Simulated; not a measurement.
**AlP₂H+ (doublet): correlated methods under varied settings**

What do other methods and options give for AlP₂H+ (doublet) at this geometry, and how long do they take?

Method: the settings change from run to run; program: unnamed code, Gaussian basis.

23 further runs of the same task are left out: 1 for a known fault of the program, 9 that didn't finish, 13 set aside as unsound or not needed.

## 1. The geometry

The geometry is a PBE0/def2-TZVP stationary point (not a proven minimum) of the parent state, kept for this charge and spin.

4 atoms, charge 1, spin multiplicity 2.

Atoms are counted from 1 here; the program's logs count them from 0.

Bond lengths: P1–Al2 2.241 Å, Al2–P3 2.191 Å, P3–H4 1.438 Å. Angles: P1–Al2–P3 179.9°, Al2–P3–H4 82.1°.

## 2. BCCD(T) on ROHF/cc-pVDZ

in.yaml reads:

```yaml
crystal:
  periodic: [false, false, false]
  atoms:
    - {symbol: P, position_ang: [0.000007, -0.304246, 2.733079]}
    - {symbol: Al, position_ang: [-0.000015, -0.348696, 0.492088]}
    - {symbol: P, position_ang: [0.000008, -0.387284, -1.698244]}
    - {symbol: H, position_ang: [0.000000, 1.040227, -1.526924]}
basis:
  gaussian: {orbitals: cc-pVDZ}
total_charge: 1
magnetization: {spin_polarized: false, initial_magnetization: 1}
correlation: {method: bccd_t, electrons: valence}
```

Command:

```bash
dft run in.yaml --threads 1 --pin off --events-out ev --progress --plain --max-ram 2393MiB
```

The log of the run:

```text
Functional definition: HF
  name "HF"
  cite "Fock, Z. Phys. 61, 126 (1930) doi:10.1007/BF01340294"
  parent pbe
  exchange = exact_x
  correlation = 0
612 factors; integrals over basis functions are off by at most 9.8e-4 eV
mean field evaluation 1: about -25128.1882 eV, gradient 2.6e1 eV
mean field evaluation 2: about -25128.2200 eV, gradient 2.6e1 eV
mean field evaluation 4: about -25131.5012 eV, gradient 9.8e0 eV
mean field evaluation 8: about -25132.3611 eV, gradient 1.3e0 eV
mean field evaluation 16: about -25102.8851 eV, gradient 6.5e1 eV
mean field evaluation 32: about -25129.1041 eV, gradient 1.8e1 eV
mean field evaluation 64: about -25129.9140 eV, gradient 6.0e0 eV
mean field evaluation 96: about -25133.2561 eV, gradient 3.1e-1 eV
mean field evaluation 128: about -25133.2589 eV, gradient 1.1e0 eV
mean field evaluation 160: about -25133.2432 eV, gradient 1.9e0 eV
mean field evaluation 192: about -25131.3510 eV, gradient 6.6e-1 eV
mean field evaluation 224: about -25128.9297 eV, gradient 9.7e0 eV
mean field evaluation 256: about -25131.0810 eV, gradient 1.8e0 eV
mean field evaluation 288: about -25133.2552 eV, gradient 7.4e-2 eV
mean field evaluation 320: about -25129.6220 eV, gradient 1.3e1 eV
mean field evaluation 352: about -25132.3279 eV, gradient 1.5e0 eV
mean field evaluation 384: about -25125.7118 eV, gradient 1.0e1 eV
mean field evaluation 416: about -25133.2553 eV, gradient 4.0e-4 eV
mean field evaluation 448: about -25129.3114 eV, gradient 1.7e-1 eV
mean field evaluation 480: about -25129.3934 eV, gradient 3.1e-3 eV
mean field evaluation 512: about -25129.2519 eV, gradient 1.5e1 eV
mean field evaluation 544: about -25130.3499 eV, gradient 4.9e0 eV
mean field evaluation 576: about -25128.5192 eV, gradient 1.1e1 eV
mean field evaluation 608: about -25126.7468 eV, gradient 3.1e-3 eV
mean field evaluation 640: about -25127.3045 eV, gradient 1.4e-3 eV
mean field evaluation 672: about -25125.2352 eV, gradient 1.2e-1 eV
mean field evaluation 704: about -25128.7739 eV, gradient 2.5e0 eV
mean field evaluation 736: about -25131.3545 eV, gradient 1.6e-2 eV
mean field evaluation 768: about -25128.4225 eV, gradient 7.6e0 eV
mean field evaluation 800: about -25130.5153 eV, gradient 4.8e0 eV
mean field evaluation 832: about -25128.8841 eV, gradient 5.7e0 eV
mean field -25133.26861611 eV, -923.6305857007 hartree, gradient 4.0e-8 eV, S^2 0.750000; 18 other end points of the search recorded, 0 dependent functions left out
mean field evaluation 864: about -25123.2680 eV, gradient 3.0e1 eV
mean field evaluation 896: about -25135.1616 eV, gradient 1.5e-6 eV
mean field evaluation 928: about -25134.7086 eV, gradient 2.2e-1 eV
mean field evaluation 960: about -25132.4772 eV, gradient 5.5e-5 eV
mean field evaluation 992: about -25134.6858 eV, gradient 4.9e-2 eV
mean field evaluation 1024: about -25130.5188 eV, gradient 9.7e0 eV
mean field evaluation 1056: about -25131.2153 eV, gradient 2.9e0 eV
mean field evaluation 1088: about -25134.7085 eV, gradient 1.7e-1 eV
mean field evaluation 1120: about -25132.3772 eV, gradient 5.7e-5 eV
determinant -25133.26861611 eV, -923.6305857007 hartree, with singles and doubles -25140.76136079 eV, -923.9059389890 hartree
determinant -25133.25533158 eV, -923.6300975031 hartree, with singles and doubles -25140.75431821 eV, -923.9056801788 hartree
determinant -25132.37715375 eV, -923.5978250631 hartree, with singles and doubles -25141.21895516 eV, -923.9227552720 hartree
determinant -25131.35445725 eV, -923.5602416600 hartree, with singles and doubles -25139.19902914 eV, -923.8485243599 hartree
determinant -25131.15833724 eV, -923.5530343828 hartree, with singles and doubles -25138.82447427 eV, -923.8347597222 hartree
determinant -25130.51436059 eV, -923.5293686774 hartree, with singles and doubles -25138.68615679 eV, -923.8296766485 hartree
determinant -25130.46714968 eV, -923.5276337083 hartree, with singles and doubles -25138.62617011 eV, -923.8274721788 hartree
determinant -25133.26861611 eV, -923.6305857007 hartree, with singles and doubles -25140.77807251 eV, -923.9065531333 hartree
determinant -25133.25533158 eV, -923.6300975031 hartree, with singles and doubles -25140.77209534 eV, -923.9063334762 hartree
determinant -25132.37715375 eV, -923.5978250631 hartree, with singles and doubles -25141.92128020 eV, -923.9485652410 hartree
determinant -25131.70771408 eV, -923.5732236091 hartree, with singles and doubles -25141.19576600 eV, -923.9219030859 hartree
determinant -25131.70771408 eV, -923.5732236091 hartree, with singles and doubles -25141.94091253 eV, -923.9492867158 hartree
unrestricted determinant -25135.16161638 eV, -923.7001521775 hartree, S^2 1.7671
15 core orbitals not correlated: weight in the atoms' cores, before any rotation towards them, 1.000 or more for the frozen orbitals, at most 0.000 for the correlated occupied ones
reference -25132.37715375 eV, -923.5978250631 hartree; 7, 6 occupied and 37, 38 virtual orbitals, 612 factors
second order -7.61561533 eV of doubles, -0.07096951 eV of singles
cycle   1  -9.87390612 eV  change   -3.3e-1 eV  update   1.5e-1
cycle   2  -9.73457488 eV  change    1.4e-1 eV  update   4.1e-2
cycle   3  -9.63853240 eV  change    9.6e-2 eV  update   1.9e-2
cycle   4  -9.63404805 eV  change    4.5e-3 eV  update   1.5e-2
cycle   5  -9.63996569 eV  change   -5.9e-3 eV  update   1.2e-2
cycle   6  -9.63933387 eV  change    6.3e-4 eV  update   8.2e-3
cycle   7  -9.63944757 eV  change   -1.1e-4 eV  update   3.6e-3
cycle   8  -9.64050450 eV  change   -1.1e-3 eV  update   1.5e-3
cycle   9  -9.64019616 eV  change    3.1e-4 eV  update   8.8e-4
cycle  10  -9.63983020 eV  change    3.7e-4 eV  update   5.4e-4
cycle  11  -9.63998061 eV  change   -1.5e-4 eV  update   3.0e-4
cycle  12  -9.64004604 eV  change   -6.5e-5 eV  update   1.5e-4
cycle  13  -9.64000995 eV  change    3.6e-5 eV  update   9.1e-5
cycle  14  -9.63997987 eV  change    3.0e-5 eV  update   5.7e-5
cycle  15  -9.63996547 eV  change    1.4e-5 eV  update   3.6e-5
cycle  16  -9.63997688 eV  change   -1.1e-5 eV  update   2.0e-5
cycle  17  -9.63998282 eV  change   -5.9e-6 eV  update   1.0e-5
cycle  18  -9.63998699 eV  change   -4.2e-6 eV  update   5.1e-6
cycle  19  -9.63998642 eV  change    5.8e-7 eV  update   2.4e-6
perturbative correction -0.26123710 eV, -0.0096002863 hartree
WARN: these amplitudes may be one of several solutions (largest doubles amplitude 0.05, level shift 3.50 eV)
Total energy: -25142.27837726 eV, -923.9616883159 hartree
```

Wall time 31 s (1 thread of Arm Neoverse V1, shared host).

From the report: correlation -9.9012 eV; largest double amplitude 0.05. The report flags that the cluster equations may have other roots.

## 3. CCSD/cc-pVDZ

in.yaml, as its differences from that of step 2:

```diff
@@ -10,3 +10,5 @@
 total_charge: 1
-magnetization: {spin_polarized: false, initial_magnetization: 1}
-correlation: {method: bccd_t, electrons: valence}
+magnetization: {spin_polarized: true, initial_magnetization: 1}
+hamiltonian: {xc: {name: B3LYP}, pseudopotentials: {relativity: scalar}}
+correlation: {method: ccsd, electrons: outside_noble_gas}
+scf: {lower_state_search: off}
```

Same command.

The log of the run:

```text
Functional definition: B3LYP
  name "B3LYP"
  cite "Stephens, Devlin, Chabalowski & Frisch, J. Phys. Chem. 98, 11623 (1994) doi:10.1021/j100096a001"
  cite "Becke, Phys. Rev. A 38, 3098 (1988) doi:10.1103/PhysRevA.38.3098"
  cite "Lee, Yang & Parr, Phys. Rev. B 37, 785 (1988) doi:10.1103/PhysRevB.37.785"
  cite "Vosko, Wilk & Nusair, Can. J. Phys. 58, 1200 (1980) doi:10.1139/p80-159"
  parameter a0 = 0.2
  parameter ax = 0.72
  parameter ac = 0.81
  exchange = (1 - a0 - ax)*slater_x + ax*b88_x + a0*exact_x
  correlation = (1 - ac)*vwn_rpa_c + ac*lyp_c
these checks for a lower state are left out or cut short: stability, starts, cluster_reference, orbital_swaps, neighbouring_geometries, increment
612 factors; integrals over basis functions are off by at most 9.8e-4 eV
mean field evaluation 1: about -25224.2758 eV, gradient 2.6e1 eV
mean field evaluation 2: about -25224.3672 eV, gradient 2.6e1 eV
mean field evaluation 4: about -25223.0061 eV, gradient 2.7e1 eV
mean field evaluation 8: about -25232.6726 eV, gradient 1.3e0 eV
mean field evaluation 16: about -25232.8036 eV, gradient 4.1e-3 eV
mean field -25232.80362296 eV, -927.2884297351 hartree, gradient 2.5e-6 eV, S^2 1.688307; 0 other end points of the search recorded, 0 dependent functions left out
15 core orbitals not correlated: weight in the atoms' cores, before any rotation towards them, 1.000 or more for the frozen orbitals, at most 0.000 for the correlated occupied ones
reference -25185.02899748 eV, -925.5327446315 hartree; 7, 6 occupied and 37, 38 virtual orbitals, 612 factors
second order -6.09207822 eV of doubles, -0.29178053 eV of singles
cycle   1  -6.99190839 eV  change   -6.1e-1 eV  update   8.2e-2
cycle   2  -7.20543148 eV  change   -2.1e-1 eV  update   3.0e-2
cycle   3  -7.28718849 eV  change   -8.2e-2 eV  update   1.2e-2
cycle   4  -7.29145941 eV  change   -4.3e-3 eV  update   3.9e-3
cycle   5  -7.29102144 eV  change    4.4e-4 eV  update   1.6e-3
cycle   6  -7.29104037 eV  change   -1.9e-5 eV  update   8.8e-4
cycle   7  -7.29115410 eV  change   -1.1e-4 eV  update   3.9e-4
cycle   8  -7.29125796 eV  change   -1.0e-4 eV  update   2.6e-4
cycle   9  -7.29128684 eV  change   -2.9e-5 eV  update   1.9e-4
cycle  10  -7.29124820 eV  change    3.9e-5 eV  update   1.3e-4
cycle  11  -7.29127237 eV  change   -2.4e-5 eV  update   7.3e-5
cycle  12  -7.29124597 eV  change    2.6e-5 eV  update   3.8e-5
cycle  13  -7.29124652 eV  change   -5.5e-7 eV  update   1.5e-5
Total energy: -25192.32024400 eV, -925.8006929989 hartree
Relativity: scalar
Checks for a lower state left out: stability, starts, cluster_reference, orbital_swaps, neighbouring_geometries, increment
```

Wall time 3.1 s (1 thread of Arm Neoverse V1, shared host).

From the report: ⟨S²⟩ of the determinant 1.688 (pure doublet: 0.75); correlation -7.2912 eV; T1 0.020; largest double amplitude 0.05. The determinant is far from a pure spin state, so its energy mixes those of several spin states (harmless only where they are near-degenerate, as at dissociation). The orbitals are Kohn-Sham ones, so correlation energy and T1 don't compare with those on Hartree-Fock orbitals.

## 4. CCSD on UHF/cc-pVDZ

in.yaml, as its differences from that of step 3:

```diff
@@ -11,4 +11,4 @@
 magnetization: {spin_polarized: true, initial_magnetization: 1}
-hamiltonian: {xc: {name: B3LYP}, pseudopotentials: {relativity: scalar}}
-correlation: {method: ccsd, electrons: outside_noble_gas}
-scf: {lower_state_search: off}
+correlation: {method: ccsd, electrons: valence}
+accuracy: high
+output: {forces: true}
```

Launched as before.

The log of the run:

```text
Functional definition: HF
  name "HF"
  cite "Fock, Z. Phys. 61, 126 (1930) doi:10.1007/BF01340294"
  parent pbe
  exchange = exact_x
  correlation = 0
1219 factors; integrals over basis functions are off by at most 3.6e-9 eV
mean field evaluation 1: about -25128.2442 eV, gradient 1.9e1 eV
mean field evaluation 2: about -25128.2803 eV, gradient 1.9e1 eV
mean field evaluation 4: about -25132.2394 eV, gradient 3.2e0 eV
mean field evaluation 8: about -25132.4639 eV, gradient 6.5e-1 eV
mean field evaluation 16: about -25135.1617 eV, gradient 7.1e-4 eV
mean field evaluation 32: about -25135.1602 eV, gradient 1.7e-1 eV
mean field evaluation 64: about -25132.1983 eV, gradient 3.2e0 eV
mean field evaluation 96: about -25132.5773 eV, gradient 7.0e-1 eV
mean field evaluation 128: about -25134.7079 eV, gradient 1.5e-1 eV
mean field evaluation 160: about -25129.2683 eV, gradient 1.1e1 eV
mean field evaluation 192: about -25130.7705 eV, gradient 4.3e0 eV
mean field evaluation 224: about -25134.6986 eV, gradient 5.0e-2 eV
mean field evaluation 256: about -25134.7093 eV, gradient 2.1e-2 eV
mean field evaluation 288: about -25134.7093 eV, gradient 8.2e-3 eV
mean field evaluation 320: about -25133.3661 eV, gradient 2.8e-2 eV
mean field evaluation 352: about -25133.2596 eV, gradient 1.3e0 eV
mean field evaluation 384: about -25133.3591 eV, gradient 3.0e-2 eV
mean field evaluation 416: about -25133.2130 eV, gradient 6.5e-4 eV
mean field evaluation 448: about -25133.0570 eV, gradient 1.9e-1 eV
mean field evaluation 480: about -25131.0898 eV, gradient 1.6e0 eV
mean field evaluation 512: about -25132.4772 eV, gradient 9.3e-4 eV
mean field evaluation 544: about -25134.5511 eV, gradient 3.1e0 eV
mean field evaluation 576: about -25135.1617 eV, gradient 4.7e-4 eV
mean field evaluation 608: about -25134.7093 eV, gradient 5.1e-4 eV
mean field evaluation 640: about -25132.6210 eV, gradient 8.3e-2 eV
mean field evaluation 672: about -25133.0614 eV, gradient 6.3e-4 eV
mean field evaluation 704: about -25132.6160 eV, gradient 5.8e-1 eV
mean field evaluation 736: about -25133.2093 eV, gradient 1.7e-1 eV
mean field evaluation 768: about -25132.8322 eV, gradient 3.3e-2 eV
mean field evaluation 800: about -25132.7893 eV, gradient 3.6e-3 eV
mean field evaluation 832: about -25132.7056 eV, gradient 5.0e-1 eV
mean field evaluation 864: about -25131.3866 eV, gradient 1.1e0 eV
mean field evaluation 896: about -25132.5338 eV, gradient 1.4e0 eV
mean field evaluation 928: about -25129.9040 eV, gradient 8.0e-4 eV
mean field evaluation 960: about -25129.4030 eV, gradient 4.3e-2 eV
mean field evaluation 992: about -25129.4906 eV, gradient 5.1e-3 eV
mean field evaluation 1024: about -25130.3284 eV, gradient 1.1e-3 eV
mean field evaluation 1056: about -25129.7760 eV, gradient 1.1e-3 eV
mean field evaluation 1088: about -25134.6852 eV, gradient 1.1e-2 eV
mean field evaluation 1120: about -25131.7562 eV, gradient 5.4e-4 eV
mean field evaluation 1152: about -25131.6663 eV, gradient 1.2e-1 eV
mean field evaluation 1184: about -25132.2839 eV, gradient 2.8e0 eV
mean field evaluation 1216: about -25132.1997 eV, gradient 1.2e-1 eV
mean field evaluation 1248: about -25132.6212 eV, gradient 3.6e-2 eV
mean field evaluation 1280: about -25131.3281 eV, gradient 3.2e-2 eV
mean field evaluation 1312: about -25130.9686 eV, gradient 9.1e-3 eV
mean field evaluation 1344: about -25132.6044 eV, gradient 2.6e-3 eV
mean field evaluation 1376: about -25129.6365 eV, gradient 2.0e-3 eV
mean field evaluation 1408: about -25135.0328 eV, gradient 3.1e0 eV
mean field evaluation 1440: about -25134.7092 eV, gradient 5.6e-2 eV
mean field evaluation 1472: about -25130.4001 eV, gradient 1.1e1 eV
mean field evaluation 1504: about -25132.6450 eV, gradient 7.4e-4 eV
mean field -25135.16165824 eV, -923.7001537159 hartree, gradient 4.6e-8 eV, S^2 1.767143; 26 other end points of the search recorded, 0 dependent functions left out
determinant -25135.16165824 eV, -923.7001537159 hartree, with singles and doubles -25142.03019225 eV, -923.9525676852 hartree
determinant -25134.70928826 eV, -923.6835294256 hartree, with singles and doubles -25141.61145034 eV, -923.9371792038 hartree
determinant -25134.68519636 eV, -923.6826440646 hartree, with singles and doubles -25141.55654462 eV, -923.9351614556 hartree
determinant -25133.36614538 eV, -923.6341698351 hartree, with singles and doubles -25140.76423625 eV, -923.9060446600 hartree
determinant -25133.35904459 eV, -923.6339088860 hartree, with singles and doubles -25140.75719111 eV, -923.9057857561 hartree
determinant -25133.21296078 eV, -923.6285404052 hartree, with singles and doubles -25140.20596031 eV, -923.8855283976 hartree
determinant -25133.08372090 eV, -923.6237909272 hartree, with singles and doubles -25140.12442791 eV, -923.8825321374 hartree
determinant -25133.06141716 eV, -923.6229712796 hartree, with singles and doubles -25140.10493812 eV, -923.8818159008 hartree
determinant -25132.83237149 eV, -923.6145540066 hartree, with singles and doubles -25139.94263732 eV, -923.8758514565 hartree
determinant -25132.78932544 eV, -923.6129720934 hartree, with singles and doubles -25139.87419569 eV, -923.8733362728 hartree
determinant -25132.72433277 eV, -923.6105836567 hartree, with singles and doubles -25139.89237196 eV, -923.8740042385 hartree
determinant -25132.71863558 eV, -923.6103742888 hartree, with singles and doubles -25139.85320398 eV, -923.8725648416 hartree
determinant -25132.64504998 eV, -923.6076700681 hartree, with singles and doubles -25139.76672578 eV, -923.8693868266 hartree
determinant -25132.62137025 eV, -923.6067998541 hartree, with singles and doubles -25139.66959491 eV, -923.8658173330 hartree
determinant -25132.60443854 eV, -923.6061776251 hartree, with singles and doubles -25139.99084491 eV, -923.8776230525 hartree
determinant -25132.19889403 eV, -923.5912741393 hartree, with singles and doubles -25139.90781576 eV, -923.8745717878 hartree
determinant -25131.75618592 eV, -923.5750049163 hartree, with singles and doubles -25140.26602878 eV, -923.8877358735 hartree
determinant -25131.66678167 eV, -923.5717193709 hartree, with singles and doubles -25140.24627913 eV, -923.8870100872 hartree
determinant -25135.16165824 eV, -923.7001537159 hartree, with singles and doubles -25142.03114296 eV, -923.9526026231 hartree
determinant -25134.70928826 eV, -923.6835294256 hartree, with singles and doubles -25141.63974040 eV, -923.9382188442 hartree
determinant -25134.68519636 eV, -923.6826440646 hartree, with singles and doubles -25141.58571549 eV, -923.9362334656 hartree
determinant -25132.47719576 eV, -923.6015015394 hartree, with singles and doubles -25141.18660721 eV, -923.9215665065 hartree
15 core orbitals not correlated: weight in the atoms' cores, before any rotation towards them, 1.000 or more for the frozen orbitals, at most 0.000 for the correlated occupied ones
reference -25135.16165824 eV, -923.7001537159 hartree; 7, 6 occupied and 37, 38 virtual orbitals, 1219 factors
second order -5.64020542 eV of doubles, -0.00000000 eV of singles
cycle   1  -6.86948109 eV  change    3.6e-6 eV  update   2.5e-6
cycle   2  -6.86947893 eV  change    2.2e-6 eV  update   1.7e-6
cycle   3  -6.86947800 eV  change    9.3e-7 eV  update   1.0e-6
cycle   4  -6.86947882 eV  change   -8.2e-7 eV  update   5.3e-7
cycle   5  -6.86947899 eV  change   -1.6e-7 eV  update   3.4e-7
cycle   6  -6.86947878 eV  change    2.1e-7 eV  update   2.0e-7
cycle   7  -6.86947869 eV  change    8.8e-8 eV  update   1.0e-7
cycle   8  -6.86947868 eV  change    8.7e-9 eV  update   6.4e-8
cycle   9  -6.86947867 eV  change    7.8e-9 eV  update   4.2e-8
cycle  10  -6.86947868 eV  change   -1.2e-8 eV  update   3.3e-8
cycle  11  -6.86947868 eV  change    7.1e-9 eV  update   9.3e-8
cycle  12  -6.86947868 eV  change   -1.9e-9 eV  update   3.8e-8
cycle  13  -6.86947869 eV  change   -9.2e-9 eV  update   2.2e-8
cycle  14  -6.86947870 eV  change   -8.9e-9 eV  update   1.6e-8
cycle  15  -6.86947870 eV  change   -5.3e-9 eV  update   1.1e-8
cycle  16  -6.86947870 eV  change    1.7e-9 eV  update   6.1e-9
cycle  17  -6.86947870 eV  change    1.5e-9 eV  update   2.7e-9
cycle  18  -6.86947870 eV  change   2.4e-10 eV  update   1.2e-9
the calculation of the forces begins
Total energy: -25142.03113694 eV, -923.9526024018 hartree
Atom 0 at     0.000007    -0.304246     2.733079 Å, force     0.000004     0.023421     1.180643 eV/Å
Atom 1 at    -0.000015    -0.348696     0.492088 Å, force    -0.000014    -0.069403     0.652057 eV/Å
Atom 2 at     0.000008    -0.387284    -1.698244 Å, force     0.000011    -0.171235    -1.738680 eV/Å
Atom 3 at     0.000000     1.040227    -1.526924 Å, force     0.000000     0.217217    -0.094020 eV/Å
Dipole moment:    -0.000013     0.077225     0.009539 e Å
```

Run time: 68 s. Hardware: 1 thread of Arm Neoverse V1, shared host; peak memory 0.3 GiB.

From the report: ⟨S²⟩ of the determinant 1.767 (pure doublet: 0.75); correlation -6.8695 eV; T1 0.022; largest double amplitude 0.05. The determinant is far from a pure spin state, so its energy mixes those of several spin states (harmless only where they are near-degenerate, as at dissociation).

## 5. The runs in one table

 † marks a result that the program doubts.

| level | correlated | functions | energy (eV) | time |
| --- | --- | --- | --- | --- |
| BCCD(T) on ROHF/cc-pVDZ † | valence | 59 | -25142.2784 | 31 s |
| CCSD/cc-pVDZ (on B3LYP orbitals, relativity set) | outside noble gas | 59 | -25192.3202 | 3.1 s |
| CCSD on UHF/cc-pVDZ | valence | 59 | -25142.0311 | 68 s |

## 6. What came out

```
quantity                                                    value
    runs                                                        3
quickest  CCSD/cc-pVDZ (on B3LYP orbitals, relativity set), 3.1 s
 slowest                                CCSD on UHF/cc-pVDZ, 68 s
```

What this shows: Total energies in different bases, with other cores or another treatment of relativity can't be set against each other. CCSD on UHF/cc-pVDZ took 22 times as long as CCSD/cc-pVDZ (on B3LYP orbitals, relativity set); the jobs differ in more than the method.
